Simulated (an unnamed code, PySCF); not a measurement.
Bulk modulus (GPa) along a series of related solids, from HSE06 (PAW; the unnamed code); MP2 (GTH pseudopotentials, Gaussian basis; PySCF).

```tsv
solid	HSE06	MP2	measured
zinc-blende BP	175	182	176
zinc-blende AlP	90.8	97.0	–
zinc-blende GaP	87.8	90.4	89.6
zinc-blende InP	69.3	69.8	72
```

MP2 less measured, from the printed values: zinc-blende BP +3.4 %, zinc-blende GaP +0.9 %, zinc-blende InP -3.1 %. The MP2 bulk moduli carry an estimated numerical uncertainty of about 3 % (k-mesh, basis), so these differences are hardly resolved. The Ga 3d and In 4d shells are left out of the MP2 correlation.

Members of the series are missing where a level wasn't run or failed, where a doubt is noted on the run or the magnetic state, for phases of high temperature or layered ones, and where values are held back for tests.

Spin–orbit coupling is left out, also for the solids with elements from indium on (zinc-blende InP); its size isn't shown.

Each level is taken at its own relaxed cell. The unnamed code's density-functional and Hartree–Fock values are scalar-relativistic unless marked +SOC, with PAW data made under PBE.

Measured values are for low temperature or corrected to a static lattice. References as tabulated in Mejia-Rodriguez and Trickey (2018), arXiv:1807.09216; Goldzak et al. (2022), arXiv:2208.04865.
